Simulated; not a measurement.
**CH4O (triplet): correlated methods under varied settings at distance C1–H5 along a hydrogen transfer = 1.343 Å**

Aim: run CH4O (triplet) at one geometry under a spread of methods and options, and see what each costs and gives.

Computed with an electronic-structure code, Gaussian basis. Level: the settings change from run to run.

7 further runs of the same task are left out: 1 for a mislabelled method, 5 that didn't finish, 1 set aside as unsound or not needed.

**1. The geometry**

The geometry derives from fragments relaxed apart (PBE0/def2-TZVP) and kept rigid, so it is no stationary point. A hydrogen atom is moved between rigid fragments.

6 atoms, charge 0, spin multiplicity 3.

Atoms are counted from 1 here; the program's logs count them from 0.

Bond lengths: C1–H2 1.090 Å, C1–H3 1.090 Å, C1–H4 1.090 Å, C1–H5 1.343 Å, H5–O6 0.990 Å. Angles: H2–C1–H3 109.5°, H2–C1–H4 109.5°, H2–C1–H5 109.5°, H3–C1–H4 109.5°, H3–C1–H5 109.5°, H4–C1–H5 109.5°, C1–H5–O6 180.0°.

Coordinates:

```xyz
6
CH4O
C    -1.17290    0.00000    0.00000
H    -1.53611    1.02730    0.00000
H    -1.53611   -0.51365    0.88967
H    -1.53611   -0.51365   -0.88967
H     0.17010    0.00000    0.00000
O     1.16010    0.00000    0.00000
```

**2. CCSD(T) on UHF/cc-pVDZ**

Contents of in.yaml:

```yaml
crystal:
  periodic: [false, false, false]
  atoms:
    - {symbol: C, position_ang: [-1.172903, 0.000000, 0.000000]}
    - {symbol: H, position_ang: [-1.536109, 1.027301, 0.000000]}
    - {symbol: H, position_ang: [-1.536109, -0.513650, 0.889668]}
    - {symbol: H, position_ang: [-1.536109, -0.513650, -0.889669]}
    - {symbol: H, position_ang: [0.170097, 0.000000, 0.000000]}
    - {symbol: O, position_ang: [1.160097, 0.000000, 0.000000]}
basis:
  gaussian: {orbitals: cc-pVDZ}
magnetization: {spin_polarized: true, initial_magnetization: 2}
hamiltonian: {pseudopotentials: {relativity: scalar}}
correlation: {method: ccsd_t, electrons: outside_noble_gas, diis_vectors: 12}
```

On the command line:

```console
$ dft run in.yaml --threads 1 --pin off --events-out ev --progress --plain --max-ram 2393MiB
```

What it wrote, shortened:

```text
Functional definition: HF
  name "HF"
  cite "Fock, Z. Phys. 61, 126 (1930) doi:10.1007/BF01340294"
  parent pbe
[...]
433 factors; integrals over basis functions are off by at most 1.3e-3 eV
[...]
mean field -3128.85343758 eV, -114.9832430181 hartree, gradient 2.4e-6 eV, S^2 2.025046; 7 other end points of the search recorded, 0 dependent functions left out
determinant -3128.85343758 eV, -114.9832430181 hartree, with singles and doubles -3137.69580118 eV, -115.3081938867 hartree
determinant -3125.85012984 eV, -114.8728734943 hartree, with singles and doubles -3134.41908880 eV, -115.1877769279 hartree
2 core orbitals not correlated: weight in the atoms' cores, before any rotation towards them, 1.000 or more for the frozen orbitals, at most 0.000 for the correlated occupied ones
reference -3128.85343758 eV, -114.9832430181 hartree; 8, 6 occupied and 38, 40 virtual orbitals, 433 factors
second order -7.84717117 eV of doubles, -0.00000000 eV of singles
cycle   1  -8.84241513 eV  change   -5.2e-5 eV  update   4.7e-4
[...]
cycle   7  -8.84249876 eV  change    6.1e-7 eV  update   1.0e-6
perturbative correction -0.16385559 eV, -0.0060215819 hartree
Total energy: -3137.85979193 eV, -115.3142204356 hartree
Relativity: scalar
```

Run time: 2.8 s. Hardware: 1 thread of Arm Neoverse V1, shared host.

From the report: ⟨S²⟩ of the determinant 2.025 (pure triplet: 2.00); correlation -9.0064 eV; T1 0.012; largest double amplitude 0.04.

**3. BCCD on ROHF/6-31G**

Changes to in.yaml since step 2:

```diff
@@ -10,5 +10,5 @@
 basis:
-  gaussian: {orbitals: cc-pVDZ}
-magnetization: {spin_polarized: true, initial_magnetization: 2}
-hamiltonian: {pseudopotentials: {relativity: scalar}}
-correlation: {method: ccsd_t, electrons: outside_noble_gas, diis_vectors: 12}
+  gaussian: {orbitals: 6-31G}
+magnetization: {spin_polarized: false, initial_magnetization: 2}
+correlation: {method: bccd, electrons: outside_noble_gas}
+output: {forces: true}
```

Launched as before.

What it wrote, shortened:

```text
Functional definition: HF
  name "HF"
  cite "Fock, Z. Phys. 61, 126 (1930) doi:10.1007/BF01340294"
  parent pbe
[...]
330 factors; integrals over basis functions are off by at most 2.4e-4 eV
[...]
mean field -3125.62796801 eV, -114.8647091976 hartree, gradient 3.0e-6 eV, S^2 2.000000; 7 other end points of the search recorded, 0 dependent functions left out
[...]
determinant -3125.62796801 eV, -114.8647091976 hartree, with singles and doubles -3131.24289333 eV, -115.0710538970 hartree
determinant -3122.95044176 eV, -114.7663119229 hartree, with singles and doubles -3127.85757688 eV, -114.9466458124 hartree
2 core orbitals not correlated: weight in the atoms' cores, before any rotation towards them, 1.000 or more for the frozen orbitals, at most 0.000 for the correlated occupied ones
reference -3125.62796801 eV, -114.8647091976 hartree; 8, 6 occupied and 16, 18 virtual orbitals, 330 factors
second order -4.77157208 eV of doubles, -0.13082449 eV of singles
cycle   1  -5.61581790 eV  change   -8.9e-4 eV  update   7.8e-3
[...]
cycle   5  -5.60971663 eV  change   1.6e-10 eV  update   1.1e-9
[...]
Total energy: -3131.23768464 eV, -115.0708624814 hartree
Atom 0 at    -1.172903     0.000000     0.000000 Å, force    -3.548515    -0.082593     0.000000 eV/Å
Atom 1 at    -1.536109     1.027301     0.000000 Å, force     0.450048     0.534210    -0.000000 eV/Å
Atom 2 at    -1.536109    -0.513650     0.889668 Å, force     0.436552    -0.234118     0.452538 eV/Å
Atom 3 at    -1.536109    -0.513650    -0.889669 Å, force     0.436552    -0.234118    -0.452538 eV/Å
Atom 4 at     0.170097     0.000000     0.000000 Å, force    -2.509797     0.000954     0.000000 eV/Å
Atom 5 at     1.160097     0.000000     0.000000 Å, force     4.735160     0.015665    -0.000000 eV/Å
Dipole moment:    -0.512155     0.001562    -0.000000 e Å
```

It took 2.3 s on 1 thread of Arm Neoverse V1, shared host.

From the report: correlation -5.6097 eV; largest double amplitude 0.04.

**4. MRCISD+Q(relaxed)(2,3)/STO-3G**

Changes to in.yaml since step 3:

```diff
@@ -10,5 +10,4 @@
 basis:
-  gaussian: {orbitals: 6-31G}
+  gaussian: {orbitals: STO-3G}
 magnetization: {spin_polarized: false, initial_magnetization: 2}
-correlation: {method: bccd, electrons: outside_noble_gas}
-output: {forces: true}
+correlation: {method: fic_mrcisd_q_relaxed, electrons: all, active_space: {window: {electrons: 2, orbitals: 3}}}
```

Launched as before.

What it wrote, shortened:

```text
Functional definition: HF
  name "HF"
  cite "Fock, Z. Phys. 61, 126 (1930) doi:10.1007/BF01340294"
  parent pbe
[...]
188 factors; integrals over basis functions are off by at most 2.8e-5 eV
[...]
mean field -3085.99308009 eV, -113.4081539322 hartree, gradient 1.2e-6 eV, S^2 2.000000; 5 other end points of the search recorded, 0 dependent functions left out
reference -3085.99308009 eV, -113.4081539322 hartree; 10, 8 occupied and 4, 6 virtual orbitals, 188 factors
state -3085.99308009 eV, -113.4081539322 hartree
contracted CI cycle   1: correlation -0.00000000 eV, -0.0000000000 hartree, residual 1.18e1 eV
contracted CI cycle   2: correlation -2.47803535 eV, -0.0910661195 hartree, residual 2.49e0 eV
contracted CI cycle   3: correlation -2.59451427 eV, -0.0953466408 hartree, residual 5.71e-1 eV
contracted CI cycle   4: correlation -2.60071698 eV, -0.0955745863 hartree, residual 1.80e-1 eV
contracted CI cycle   5: correlation -2.60138980 eV, -0.0955993120 hartree, residual 5.79e-2 eV
contracted CI cycle   6: correlation -2.60146795 eV, -0.0956021838 hartree, residual 2.55e-2 eV
contracted CI cycle   7: correlation -2.60148238 eV, -0.0956027142 hartree, residual 8.28e-3 eV
contracted CI cycle   8: correlation -2.60148377 eV, -0.0956027652 hartree, residual 2.62e-3 eV
contracted CI cycle   9: correlation -2.60148388 eV, -0.0956027693 hartree, residual 7.10e-4 eV
state -3085.99308009 eV, -113.4081539322 hartree; corrected -3088.74364949 eV, -113.5092354931 hartree
WARN: 1 active orbitals are nearly empty or full. The corrections depend on them more than the energy does, and are more stable in an active space without them
Total energy: -3088.74364949 eV, -113.5092354931 hartree
```

It took 0.36 s on 1 thread of Arm Neoverse V1, shared host.

From the report: 9 determinants; active occupations 1.00, 1.00, 0.00. The report marks this result as in doubt.

**5. BCCD(T) on UHF/cc-pVDZ**

Changes to in.yaml since step 4:

```diff
@@ -10,4 +10,5 @@
 basis:
-  gaussian: {orbitals: STO-3G}
-magnetization: {spin_polarized: false, initial_magnetization: 2}
-correlation: {method: fic_mrcisd_q_relaxed, electrons: all, active_space: {window: {electrons: 2, orbitals: 3}}}
+  gaussian: {orbitals: cc-pVDZ}
+magnetization: {spin_polarized: true, initial_magnetization: 2}
+correlation: {method: bccd_t, electrons: outside_noble_gas}
+scf: {lower_state_search: full}
```

Same command.

What it wrote, shortened:

```text
Functional definition: HF
  name "HF"
  cite "Fock, Z. Phys. 61, 126 (1930) doi:10.1007/BF01340294"
  parent pbe
[...]
433 factors; integrals over basis functions are off by at most 1.3e-3 eV
[...]
mean field -3127.13807151 eV, -114.9202044776 hartree, gradient 2.4e-6 eV, S^2 2.024998; 15 other end points of the search recorded, 0 dependent functions left out
determinant -3127.13807151 eV, -114.9202044776 hartree, with singles and doubles -3135.97971536 eV, -115.2451288962 hartree
determinant -3124.12775281 eV, -114.8095773059 hartree, with singles and doubles -3132.69689143 eV, -115.1244873417 hartree
2 core orbitals not correlated: weight in the atoms' cores, before any rotation towards them, 1.000 or more for the frozen orbitals, at most 0.000 for the correlated occupied ones
reference -3127.13807151 eV, -114.9202044776 hartree; 8, 6 occupied and 38, 40 virtual orbitals, 433 factors
second order -7.84664351 eV of doubles, -0.00000000 eV of singles
cycle   1  -8.83174069 eV  change    9.9e-3 eV  update   5.0e-3
[...]
cycle   7  -8.83127598 eV  change    6.2e-6 eV  update   1.4e-5
perturbative correction -0.17513001 eV, -0.0064359091 hartree
Total energy: -3136.14447750 eV, -115.2511837930 hartree
```

Run time: 4.1 s. Hardware: 1 thread of Arm Neoverse V1, shared host.

From the report: ⟨S²⟩ of the determinant 2.025 (pure triplet: 2.00); correlation -9.0064 eV; largest double amplitude 0.04.

**6. CASSCF(10,6)/STO-3G**

Changes to in.yaml since step 5:

```diff
@@ -10,5 +10,4 @@
 basis:
-  gaussian: {orbitals: cc-pVDZ}
-magnetization: {spin_polarized: true, initial_magnetization: 2}
-correlation: {method: bccd_t, electrons: outside_noble_gas}
-scf: {lower_state_search: full}
+  gaussian: {orbitals: STO-3G, point_charges: [{charge: 0.50, position_ang: [5.504, -0.045, 0.801]}]}
+magnetization: {spin_polarized: false, initial_magnetization: 2}
+correlation: {active_space: {window: {electrons: 10, orbitals: 6}, states: [{multiplicity: 3, weights: [0.5, 1]}], root: 1}}
```

The command is unchanged.

What it wrote:

```text
Functional definition: HF
  name "HF"
  cite "Fock, Z. Phys. 61, 126 (1930) doi:10.1007/BF01340294"
  parent pbe
  exchange = exact_x
  correlation = 0
221 factors; integrals over basis functions are off by at most 3.7e-8 eV
mean field evaluation 1: about -3085.1382 eV, gradient 1.2e1 eV
mean field evaluation 2: about -3085.2021 eV, gradient 1.2e1 eV
mean field evaluation 4: about -3086.0721 eV, gradient 9.1e-1 eV
mean field evaluation 8: about -3086.0770 eV, gradient 1.4e-4 eV
mean field evaluation 16: about -3086.0766 eV, gradient 7.1e-2 eV
mean field evaluation 32: about -3086.0769 eV, gradient 3.6e-3 eV
mean field evaluation 64: about -3086.0763 eV, gradient 1.6e-2 eV
mean field -3086.07695849 eV, -113.4112364065 hartree, gradient 1.7e-6 eV, S^2 2.000000; 6 other end points of the search recorded, 0 dependent functions left out
reference -3086.07695849 eV, -113.4112364065 hartree; 10, 8 occupied and 4, 6 virtual orbitals, 221 factors
state -3086.07776678 eV, -113.4112661106 hartree
state -3086.07721826 eV, -113.4112459528 hartree
Total energy: -3086.07721826 eV, -113.4112459528 hartree
```

Wall time 0.24 s (1 thread of Arm Neoverse V1, shared host).

From the report: 36 determinants; active occupations (of the averaged states) 2.00, 2.00, 2.00, 1.67, 1.33, 1.00.

**7. BCCD(T) on UHF/cc-pVDZ**

Contents of in.yaml:

```yaml
crystal:
  periodic: [false, false, false]
  atoms:
    - {symbol: C, position_ang: [-1.172903, 0.000000, 0.000000]}
    - {symbol: H, position_ang: [-1.536109, 1.027301, 0.000000]}
    - {symbol: H, position_ang: [-1.536109, -0.513650, 0.889668]}
    - {symbol: H, position_ang: [-1.536109, -0.513650, -0.889669]}
    - {symbol: H, position_ang: [0.170097, 0.000000, 0.000000]}
    - {symbol: O, position_ang: [1.160097, 0.000000, 0.000000]}
basis:
  gaussian: {orbitals: cc-pVDZ, fitting: {mean_field: def2-universal-jkfit}}
magnetization: {spin_polarized: true, initial_magnetization: 2}
correlation: {method: bccd_t, electrons: valence, diis_vectors: 12}
output: {forces: true}
```

Launched as before.

What it wrote, shortened:

```text
Functional definition: HF
  name "HF"
  cite "Fock, Z. Phys. 61, 126 (1930) doi:10.1007/BF01340294"
  parent pbe
[...]
224 factors; integrals over basis functions are off by at most 2.6e-1 eV
[...]
mean field -3127.13744453 eV, -114.9201814365 hartree, gradient 2.8e-6 eV, S^2 2.024997; 7 other end points of the search recorded, 0 dependent functions left out
determinant -3127.13744453 eV, -114.9201814365 hartree, with singles and doubles -3135.97987840 eV, -115.2451348878 hartree
determinant -3124.12755109 eV, -114.8095698930 hartree, with singles and doubles -3132.69734376 eV, -115.1245039646 hartree
2 core orbitals not correlated: weight in the atoms' cores, before any rotation towards them, 1.000 or more for the frozen orbitals, at most 0.000 for the correlated occupied ones
reference -3127.13744453 eV, -114.9201814365 hartree; 8, 6 occupied and 38, 40 virtual orbitals, 224 factors
second order -7.84331432 eV of doubles, -0.00000000 eV of singles
cycle   1  -8.83253127 eV  change    9.9e-3 eV  update   5.0e-3
[...]
cycle   4  -8.83205858 eV  change   5.7e-11 eV  update   1.2e-9
perturbative correction -0.17521936 eV, -0.0064391927 hartree
[...]
Total energy: -3136.14472247 eV, -115.2511927955 hartree
Atom 0 at    -1.172903     0.000000     0.000000 Å, force    -3.105492    -0.075948    -0.000013 eV/Å
Atom 1 at    -1.536109     1.027301     0.000000 Å, force     0.371465     0.672096     0.000004 eV/Å
Atom 2 at    -1.536109    -0.513650     0.889668 Å, force     0.355139    -0.306998     0.577316 eV/Å
Atom 3 at    -1.536109    -0.513650    -0.889669 Å, force     0.355137    -0.307000    -0.577310 eV/Å
Atom 4 at     0.170097     0.000000     0.000000 Å, force    -1.842024     0.003807     0.000000 eV/Å
Atom 5 at     1.160097     0.000000     0.000000 Å, force     3.865774     0.014043     0.000002 eV/Å
Dipole moment:    -0.423205     0.001111     0.000000 e Å
```

Wall time 11 s (1 thread of Arm Neoverse V1, shared host).

From the report: ⟨S²⟩ of the determinant 2.025 (pure triplet: 2.00); correlation -9.0073 eV; largest double amplitude 0.04.

**8. BCCD(T) on ROHF/cc-pVDZ**

Changes to in.yaml since step 7:

```diff
@@ -10,5 +10,6 @@
 basis:
-  gaussian: {orbitals: cc-pVDZ, fitting: {mean_field: def2-universal-jkfit}}
-magnetization: {spin_polarized: true, initial_magnetization: 2}
-correlation: {method: bccd_t, electrons: valence, diis_vectors: 12}
+  gaussian: {orbitals: cc-pVDZ}
+magnetization: {spin_polarized: false, initial_magnetization: 2}
+correlation: {method: bccd_t, electrons: outside_noble_gas}
+scf: {omitted_lower_state_checks: [cluster_reference]}
 output: {forces: true}
```

Same command.

What it wrote, shortened:

```text
Functional definition: HF
  name "HF"
  cite "Fock, Z. Phys. 61, 126 (1930) doi:10.1007/BF01340294"
  parent pbe
[...]
433 factors; integrals over basis functions are off by at most 1.3e-3 eV
[...]
mean field -3126.81482557 eV, -114.9083254083 hartree, gradient 1.2e-6 eV, S^2 2.000000; 6 other end points of the search recorded, 0 dependent functions left out
2 core orbitals not correlated: weight in the atoms' cores, before any rotation towards them, 1.000 or more for the frozen orbitals, at most 0.000 for the correlated occupied ones
reference -3126.81482557 eV, -114.9083254083 hartree; 8, 6 occupied and 38, 40 virtual orbitals, 433 factors
second order -8.02170077 eV of doubles, -0.18422188 eV of singles
cycle   1  -8.90019852 eV  change   -6.9e-1 eV  update   6.2e-2
[...]
cycle   5  -9.15338793 eV  change   5.1e-10 eV  update  9.6e-10
perturbative correction -0.17514052 eV, -0.0064362954 hartree
[...]
Total energy: -3136.14335401 eV, -115.2511425055 hartree
Atom 0 at    -1.172903     0.000000     0.000000 Å, force    -3.105971    -0.075995    -0.000028 eV/Å
Atom 1 at    -1.536109     1.027301     0.000000 Å, force     0.371435     0.671919     0.000010 eV/Å
Atom 2 at    -1.536109    -0.513650     0.889668 Å, force     0.355093    -0.306906     0.577233 eV/Å
Atom 3 at    -1.536109    -0.513650    -0.889669 Å, force     0.355088    -0.306910    -0.577220 eV/Å
Atom 4 at     0.170097     0.000000     0.000000 Å, force    -1.841251     0.003887     0.000001 eV/Å
Atom 5 at     1.160097     0.000000     0.000000 Å, force     3.865606     0.014005     0.000005 eV/Å
Dipole moment:    -0.423125     0.001111     0.000000 e Å
Checks for a lower state left out: cluster_reference
```

It took 13 s on 1 thread of Arm Neoverse V1, shared host; peak memory 0.28 GiB.

From the report: correlation -9.3285 eV; largest double amplitude 0.04.

**9. The runs in one table**

Where basis and cores are those of an earlier UCCSDT(Q)/cc-pVDZ run (-3136.1749 eV), and the state is the same kind, the miss against it is given. † marks a result that the program doubts.

```
                                                                    level         correlated  functions  energy (eV)  from UCCSDT(Q) (meV)    time
                                  CCSD(T) on UHF/cc-pVDZ (relativity set)  outside noble gas         48   -3137.8598                         2.8 s
                                                       BCCD on ROHF/6-31G  outside noble gas         26   -3131.2377                         2.3 s
                                          MRCISD+Q(relaxed)(2,3)/STO-3G †                all         14   -3088.7436                        0.36 s
                                                   BCCD(T) on UHF/cc-pVDZ  outside noble gas         48   -3136.1445                  30.4   4.1 s
CASSCF(10,6)/STO-3G (excited root 1 of an average, beside a point charge)                            14   -3086.0772                        0.24 s
                                                   BCCD(T) on UHF/cc-pVDZ            valence         48   -3136.1447                  30.2    11 s
                                                  BCCD(T) on ROHF/cc-pVDZ  outside noble gas         48   -3136.1434                  31.5    13 s
```

**10. Results**

```
quantity                                                                              value
    runs                                                                                  7
quickest  CASSCF(10,6)/STO-3G (excited root 1 of an average, beside a point charge), 0.24 s
 slowest                                                      BCCD(T) on ROHF/cc-pVDZ, 13 s
```

**Reading.** Total energies in different bases, with other cores or another treatment of relativity can't be set against each other. BCCD(T) on ROHF/cc-pVDZ took 54 times as long as CASSCF(10,6)/STO-3G (excited root 1 of an average, beside a point charge); the jobs differ in more than the method. Among the correlated runs with a miss given, it spans +30 to +32 meV.
